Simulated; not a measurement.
# Zinc-blende AlAs

The numbers are results of r²SCAN50 (PAW), not measurements.

Numerical settings: plane-wave cutoff 520 eV, 8×8×8 k mesh, Fermi–Dirac smearing 0.01 eV, scalar-relativistic PAW data made under PBE.

Cell: relaxed at this level.

```
Property                                                                      Value
-------------------------------------------  --------------------------------------
equilibrium volume per atom                                           22.36 Å³/atom
bulk modulus                                                               85.6 GPa
equilibrium lattice constant a                                              5.635 Å
band gap                                     4.09 eV (on the SCF k mesh) (indirect)
smallest direct gap on the k points sampled                                 5.35 eV
width of the whole s-p valence band                                        14.65 eV
pressure derivative B′ of the bulk modulus                                      4.0
```

Measured, for comparison: equilibrium volume per atom 22.53 Å³/atom, lattice constant a 5.649 Å (static lattice: zero-point anharmonic expansion removed; as tabulated in Mejia-Rodriguez and Trickey (2018), arXiv:1807.09216); bulk modulus 75 GPa (0 K value with the zero-point phonon effect removed; as tabulated in Mejia-Rodriguez and Trickey (2018), arXiv:1807.09216). Computed (rounded) less measured: equilibrium volume per atom -0.8 %, bulk modulus +14 %, lattice constant a -0.2 %.

Spin–orbit coupling is not included.

The program is a first-principles code.
